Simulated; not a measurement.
# CH₂Al (doublet): the correlation ladder, cc-pVTZ, part 2 of 2

Gaussian basis; cc-pVTZ, core rule «outside noble gas», up to 6 orbitals frozen.

### 6 CCSDT(Q) on ROHF

Input file in.yaml:

```yaml
crystal:
  periodic: [false, false, false]
  atoms:
    - {symbol: Al, position_ang: [0.000000, -0.074388, 0.613390]}
    - {symbol: C, position_ang: [0.000000, 0.010117, -1.308029]}
    - {symbol: H, position_ang: [0.000000, 1.321704, 1.420502]}
    - {symbol: H, position_ang: [0.000000, 0.549036, -2.253748]}
basis:
  gaussian: {orbitals: cc-pVTZ}
magnetization: {spin_polarized: false, initial_magnetization: 1}
correlation: {method: ccsdt_q, electrons: outside_noble_gas}
```

Run with:

```
$ dft run in.yaml --threads 2 --pin off --events-out ev --progress --plain --max-ram 16896MiB --backend cuda --devices 0, --max-vram 18GiB
```

The log of the run, cut to the lines that bear on the results:

```text
Functional definition: HF
  name "HF"
  cite "Fock, Z. Phys. 61, 126 (1930) doi:10.1007/BF01340294"
  parent pbe
[...]
1128 factors; integrals over basis functions are off by at most 1.5e-7 eV
[...]
mean field -7640.37635925 eV, -280.7786523695 hartree, gradient 1.8e-6 eV, S^2 0.750000; 18 other end points of the search recorded, 0 dependent functions left out
[...]
determinant -7640.37635925 eV, -280.7786523695 hartree, with singles and doubles -7646.60491053 eV, -281.0075474071 hartree
determinant -7639.91610735 eV, -280.7617384242 hartree, with singles and doubles -7645.98455282 eV, -280.9847496815 hartree
determinant -7639.84701052 eV, -280.7591991621 hartree, with singles and doubles -7647.24579843 eV, -281.0310996029 hartree
determinant -7639.62433551 eV, -280.7510160068 hartree, with singles and doubles -7646.55030323 eV, -281.0055406259 hartree
[...]
determinant -7639.62433551 eV, -280.7510160068 hartree, with singles and doubles -7646.57386426 eV, -281.0064064776 hartree
determinant -7639.59030680 eV, -280.7497654745 hartree, with singles and doubles -7646.56222258 eV, -281.0059786537 hartree
unrestricted determinant -7642.27221492 eV, -280.8483237802 hartree, S^2 1.7452
6 core orbitals not correlated: weight in the atoms' cores, before any rotation towards them, 1.000 or more for the frozen orbitals, at most 0.000 for the correlated occupied ones
reference -7639.84701052 eV, -280.7591991621 hartree; 5, 4 occupied and 81, 82 virtual orbitals, 1128 factors
second order -6.23215476 eV of doubles, -0.07040560 eV of singles
cycle   1  -7.63757405 eV  change   -3.6e-6 eV  update   5.8e-2
[...]
cycle  12  -7.93348962 eV  change   -3.7e-7 eV  update   3.6e-7
perturbative correction -0.02495725 eV, -0.0009171621 hartree
WARN: the results are in doubt because among natural orbitals the method converges to other amplitudes
Total energy: -7647.80545739 eV, -281.0516666904 hartree
In doubt: among natural orbitals the method converges to other amplitudes
```

Wall time 27 s (1 × H100 (card shared with other runs) with 2 threads of AMD EPYC 7R13, shared host); peak host memory 1.1 GiB.

From the report: correlation -7.9584 eV; T1 0.218; largest double amplitude 0.13. Mind the lines of doubt at the end of the log.

### 7 CCSDT(Q) on UHF

in.yaml, as its differences from that of step 6:

```diff
@@ -9,3 +9,3 @@
   gaussian: {orbitals: cc-pVTZ}
-magnetization: {spin_polarized: false, initial_magnetization: 1}
+magnetization: {spin_polarized: true, initial_magnetization: 1}
 correlation: {method: ccsdt_q, electrons: outside_noble_gas}
```

The command is unchanged.

The log of the run, cut to the lines that bear on the results:

```text
Functional definition: HF
  name "HF"
  cite "Fock, Z. Phys. 61, 126 (1930) doi:10.1007/BF01340294"
  parent pbe
[...]
1128 factors; integrals over basis functions are off by at most 1.5e-7 eV
[...]
mean field -7642.27221492 eV, -280.8483237802 hartree, gradient 1.6e-6 eV, S^2 1.745165; 23 other end points of the search recorded, 0 dependent functions left out
determinant -7642.27221492 eV, -280.8483237802 hartree, with singles and doubles -7647.65647802 eV, -281.0461917994 hartree
determinant -7641.71397486 eV, -280.8278088364 hartree, with singles and doubles -7647.29683636 eV, -281.0329752124 hartree
determinant -7641.64462898 eV, -280.8252604221 hartree, with singles and doubles -7647.15629035 eV, -281.0278102418 hartree
determinant -7640.44863741 eV, -280.7813085428 hartree, with singles and doubles -7646.53706462 eV, -281.0050541158 hartree
[...]
determinant -7641.64462898 eV, -280.8252604221 hartree, with singles and doubles -7647.08665700 eV, -281.0252512631 hartree
determinant -7639.94725155 eV, -280.7628829521 hartree, with singles and doubles -7647.20917315 eV, -281.0297536488 hartree
6 core orbitals not correlated: weight in the atoms' cores, before any rotation towards them, 1.000 or more for the frozen orbitals, at most 0.000 for the correlated occupied ones
reference -7642.27221492 eV, -280.8483237802 hartree; 5, 4 occupied and 81, 82 virtual orbitals, 1128 factors
second order -4.46712100 eV of doubles, -0.00000000 eV of singles
cycle   1  -5.02898176 eV  change   -5.6e-1 eV  update   7.0e-2
[...]
cycle  40  -5.52374116 eV  change   -3.6e-7 eV  update   6.7e-7
perturbative correction -0.00873397 eV, -0.0003209676 hartree
WARN: the results are in doubt because among natural orbitals the method converges to other amplitudes
Total energy: -7647.80469006 eV, -281.0516384915 hartree
In doubt: among natural orbitals the method converges to other amplitudes
```

Wall time 27 s (1 × H100 (card shared with other runs) with 2 threads of AMD EPYC 7R13, shared host); peak host memory 0.98 GiB.

From the report: ⟨S²⟩ of the determinant 1.745 (pure doublet: 0.75); correlation -5.5325 eV; T1 0.032; largest double amplitude 0.05. The determinant is far from a pure spin state, so its energy mixes those of several spin states (harmless only where they are near-degenerate, as at dissociation). The program marks this result as in doubt; its last lines say why.

### 8 CASSCF and MRCISD+Q, 9 electrons in 10 orbitals

in.yaml, as its differences from that of step 7:

```diff
@@ -9,3 +9,3 @@
   gaussian: {orbitals: cc-pVTZ}
-magnetization: {spin_polarized: true, initial_magnetization: 1}
-correlation: {method: ccsdt_q, electrons: outside_noble_gas}
+magnetization: {spin_polarized: false, initial_magnetization: 1}
+correlation: {method: fic_mrcisd_q, electrons: outside_noble_gas, active_space: {window: {electrons: 9, orbitals: 10}, shells: [{species: Al, l: s, shell: 3}, {species: Al, l: p, shell: 3}, {species: C, l: s, shell: 2}, {species: C, l: p, shell: 2}, {species: H, l: s, shell: 1}]}}
```

Launched as before.

The log of the run, cut to the lines that bear on the results:

```text
Functional definition: HF
  name "HF"
  cite "Fock, Z. Phys. 61, 126 (1930) doi:10.1007/BF01340294"
  parent pbe
[...]
1128 factors; integrals over basis functions are off by at most 1.5e-7 eV
[...]
mean field -7640.37635925 eV, -280.7786523695 hartree, gradient 1.8e-6 eV, S^2 0.750000; 14 other end points of the search recorded, 0 dependent functions left out
reference -7640.37635925 eV, -280.7786523695 hartree; 11, 10 occupied and 81, 82 virtual orbitals, 1128 factors
state -7643.87139028 eV, -280.9070923907 hartree
contracted CI cycle   1: correlation 0.00000000 eV, 0.0000000000 hartree, residual 1.78e1 eV
contracted CI cycle   2: correlation -3.48026111 eV, -0.1278972368 hartree, residual 3.58e0 eV
contracted CI cycle   3: correlation -3.63431157 eV, -0.1335584869 hartree, residual 9.58e-1 eV
contracted CI cycle   4: correlation -3.64519064 eV, -0.1339582854 hartree, residual 2.76e-1 eV
contracted CI cycle   5: correlation -3.64615640 eV, -0.1339937761 hartree, residual 9.06e-2 eV
contracted CI cycle   6: correlation -3.64625676 eV, -0.1339974643 hartree, residual 3.08e-2 eV
contracted CI cycle   7: correlation -3.64626884 eV, -0.1339979084 hartree, residual 1.14e-2 eV
contracted CI cycle   8: correlation -3.64627053 eV, -0.1339979704 hartree, residual 4.21e-3 eV
contracted CI cycle   9: correlation -3.64627074 eV, -0.1339979782 hartree, residual 1.49e-3 eV
state -7643.87139028 eV, -280.9070923907 hartree; corrected -7647.74793505 eV, -281.0495527834 hartree
Total energy: -7647.74793505 eV, -281.0495527834 hartree
Checks for a lower state left out: starts, orbital_swaps
```

Run time: 7.5 s. Hardware: 1 × H100 (card shared with other runs) with 2 threads of AMD EPYC 7R13, shared host; peak host memory 0.93 GiB.

From the report: 26,264 determinants; active occupations 1.98, 1.97, 1.97, 1.40, 0.99, 0.61, 0.03, 0.02, 0.02, 0.01.

### 9 CASSCF and NEVPT2, 9 electrons in 10 orbitals

Input file in.yaml:

```yaml
crystal:
  periodic: [false, false, false]
  atoms:
    - {symbol: Al, position_ang: [0.000000, -0.074388, 0.613390]}
    - {symbol: C, position_ang: [0.000000, 0.010117, -1.308029]}
    - {symbol: H, position_ang: [0.000000, 1.321704, 1.420502]}
    - {symbol: H, position_ang: [0.000000, 0.549036, -2.253748]}
basis:
  gaussian: {orbitals: cc-pVTZ}
magnetization: {spin_polarized: false, initial_magnetization: 1}
correlation: {method: sc_nevpt2, electrons: outside_noble_gas, active_space: {window: {electrons: 9, orbitals: 10}, shells: [{species: Al, l: s, shell: 3}, {species: Al, l: p, shell: 3}, {species: C, l: s, shell: 2}, {species: C, l: p, shell: 2}, {species: H, l: s, shell: 1}]}}
```

Same command.

The log of the run, cut to the lines that bear on the results:

```text
Functional definition: HF
  name "HF"
  cite "Fock, Z. Phys. 61, 126 (1930) doi:10.1007/BF01340294"
  parent pbe
[...]
1128 factors; integrals over basis functions are off by at most 1.5e-7 eV
[...]
mean field -7640.37635925 eV, -280.7786523695 hartree, gradient 1.8e-6 eV, S^2 0.750000; 14 other end points of the search recorded, 0 dependent functions left out
reference -7640.37635925 eV, -280.7786523695 hartree; 11, 10 occupied and 81, 82 virtual orbitals, 1128 factors
state -7643.87139028 eV, -280.9070923907 hartree
state -7643.87139028 eV, -280.9070923907 hartree; corrected -7646.83083182 eV, -281.0158498612 hartree
Total energy: -7646.83083182 eV, -281.0158498612 hartree
Checks for a lower state left out: starts, orbital_swaps
```

Wall time 17 s (1 × H100 (card shared with other runs) with 2 threads of AMD EPYC 7R13, shared host); peak host memory 0.82 GiB.

From the report: 26,264 determinants; active occupations 1.98, 1.97, 1.97, 1.40, 0.99, 0.61, 0.03, 0.02, 0.02, 0.01.

### 10 How many determinants matter

Natural occupations of the CASSCF valence state about the gap (report; correlated orbitals 1 to 10): 1.980, 1.974, 1.968, 1.398, 0.992, 0.607, 0.028, 0.025, 0.018, 0.011. The count of effectively unpaired electrons, Σ n²(2 − n)², is 2.44; a single determinant of this spin has 1.

### 11 Misses and costs

No level here is safe as a reference; RCCSDT(Q) serves as a yardstick only. Rows without a time come out of other runs: HF, MP2 and CCSD of CCSD(T), CCSDT of CCSDT(Q), CASSCF and MRCISD of the multireference runs. The times of RCCSD(T), UCCSD(T) include forces.

Differences are taken before rounding.

```csv
method,energy from the lowest RHF (meV),from RCCSDT(Q) (meV),time
UHF,-1895.9,+5533.3,
RMP2,-5773.2,+1655.9,
UMP2,-6363.0,+1066.1,
RCCSD,-7108.2,+320.9,
UCCSD,-7199.9,+229.2,
RCCSD(T),-7401.2,+27.9,12 s
UCCSD(T),-7378.8,+50.3,16 s
BCCD(T),-7377.6,+51.5,10 s
RCCSDT,-7404.2,+25.0,
UCCSDT,-7419.6,+9.5,
RCCSDT(Q),-7429.1,0,27 s
UCCSDT(Q),-7428.3,+0.8,27 s
CASSCF valence,-3495.0,+3934.1,
NEVPT2 valence,-6454.5,+974.6,17 s
MRCISD valence,-7141.3,+287.8,
MRCISD+Q valence,-7371.6,+57.5,7.5 s
```

Among the levels timed on like hardware and quicker than the yardstick, those that no quicker one beats, quickest first: MRCISD+Q valence (7.5 s, +57.5 meV); BCCD(T) (10 s, +51.5 meV); RCCSD(T) (12 s, +27.9 meV); UCCSDT(Q) (27 s, +0.8 meV).

Left out of the table: RHF (another determinant or state than the rows shown).

The program flags RCCSD(T), BCCD(T), RCCSDT(Q), UCCSDT(Q) as in doubt (see the logs), so the zero of the table is itself unsure.

### 12 Summary of results

What follows sums up all 2 parts.

```
                       quantity        value
 RCCSDT(Q) below the RHF energy   -7.4291 eV
            RMP2 from RCCSDT(Q)  +1655.9 meV
            UMP2 from RCCSDT(Q)  +1066.1 meV
           RCCSD from RCCSDT(Q)   +320.9 meV
        RCCSD(T) from RCCSDT(Q)    +27.9 meV
        UCCSD(T) from RCCSDT(Q)    +50.3 meV
       UCCSDT(Q) from RCCSDT(Q)     +0.8 meV
  NEVPT2 valence from RCCSDT(Q)   +974.6 meV
MRCISD+Q valence from RCCSDT(Q)    +57.5 meV
                  T1 diagnostic        0.233
 effectively unpaired electrons         2.44
```

**Reading.** RCCSD(T) misses by +27.9 meV, 0.4 % of the correlation energy. CCSD(T) misses by +27.9 meV on the restricted determinant and by +50.3 meV on the unrestricted one; the two need not hold the same state or core. With 2.4 effectively unpaired electrons against 1 the state is strongly multireference. Coupled cluster took another determinant than the lowest Hartree-Fock one. Warnings: spin contamination; coupled cluster took another determinant than the lowest; large T1 diagnostic.
